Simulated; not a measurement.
For zinc-blende BAs, RPBE (PAW) gives:

* **lattice parameter a**: 4.841 Å
* **bulk modulus**: 125 GPa
* **cohesive energy**: 4.21 eV/atom
* **band gap at the measured cell**: 1.22 eV

Question: What does r²SCAN0 (PAW) give for the same quantities?

Answer: 
- lattice constant a: 4.759 Å (drops by 1.7 %)
- bulk modulus: 151 GPa (grows by 21 %)
- cohesive energy: 4.55 eV/atom (grows by 0.34 eV/atom)
- band gap at the measured cell: 2.57 eV (rises by 1.35 eV)

For comparison: lattice constant a 4.777 Å (measured, room temperature, not corrected to a static lattice; as tabulated in Lucero et al. (2012), arXiv:1111.4515); bulk modulus 142 GPa (measured, temperature not stated, not corrected to a static lattice; as tabulated in PMC11618452 (zinc blende boron arsenide), quoting Tian et al.); band gap 1.82 eV (measured, room temperature, not corrected to a static lattice, indirect, absorption edge, our sources range from 1.50 to 1.82; as tabulated in Kang et al. (2019), arXiv:1911.11281).

Changes are worked out from the printed values.

Unless a cell is named, each level is at its own relaxed cell (RPBE 14.18, r²SCAN0 13.48 Å³/atom).

Spin–orbit coupling is included only where a level's name says +SOC; with heavier elements it mostly lowers gaps and can invert bands. Density-functional gaps are differences of (generalised) Kohn–Sham levels.

The program's density-functional and Hartree–Fock values are scalar-relativistic unless marked +SOC, with PAW data made under PBE.
